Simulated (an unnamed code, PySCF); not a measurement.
Species: C2Cl4, charge 0, singlet. C2Cl4 (SMILES ClC(Cl)=C(Cl)Cl).
B3LYP-D3(BJ)/def2-TZVP minimum from the unnamed code:
```
C
C 1 1.3392
Cl 1 1.7185 2 122.37
Cl 2 1.7185 1 122.37 3 180.00
Cl 1 1.7185 2 122.37 4 0.00
Cl 2 1.7185 1 122.37 3 0.00
```

Property: enthalpy of formation at 298 K (by atomisation, with rigid-rotor harmonic-oscillator terms from PySCF's Hessian at B3LYP-D3(BJ)/def2-TZVP and the atoms' measured values of the G2/97 table; no spin-orbit terms), in kcal/mol. UHF or UKS for unpaired electrons; spin-orbit terms are left out. CBS(X,Y): correlation extrapolated as X^-3, Hartree-Fock from the larger set. The functionals are non-relativistic, so their misses hold any scalar relativity. Double hybrids freeze cores in their MP2 part. 'core' is core correlation in cc-pwCVTZ (1s frozen past Ne), 'X2C' scalar relativity in cc-pVTZ-DK, both at CCSD(T). The restricted determinant of C2Cl4 (ClC(Cl)=C(Cl)Cl, singlet) is unstable towards broken spin symmetry in at least one set run.

Measured: -3.0 kcal/mol, -12.6 kJ/mol (G2/97 table in ASE (Curtiss et al.)); atomic spin-orbit terms, which the calculations lack, would raise the computed values.

### Question
How far off this value is PBE/def2-TZVPD (unnamed code), in which direction, and how far these levels: r2SCAN/def2-TZVPD, B3LYP/def2-TZVPD, PBE0/def2-TZVPD, wB97M-V/def2-TZVPD, B2PLYP/def2-TZVPD, CCSD(T)/CBS(cc-pV(T+d)Z,cc-pV(Q+d)Z) + core + X2C?

### Answer
PBE gives -37.8 kcal/mol, 34.8 kcal/mol below it. Errors of the others: r2SCAN/def2-TZVPD (unnamed code) -12.2; B3LYP/def2-TZVPD (unnamed code) 13.8; PBE0/def2-TZVPD (unnamed code) -14.0; wB97M-V/def2-TZVPD (unnamed code) -7.7; B2PLYP/def2-TZVPD (unnamed code) 7.1; CCSD(T)/CBS(cc-pV(T+d)Z,cc-pV(Q+d)Z) + core + X2C (unnamed code) -5.0 kcal/mol. Much of the highest level's gap comes from the missing atomic spin-orbit terms, mainly those of the four Cl atoms. The tabulated value was not checked at its source, so a fault of the table may add to the rest.
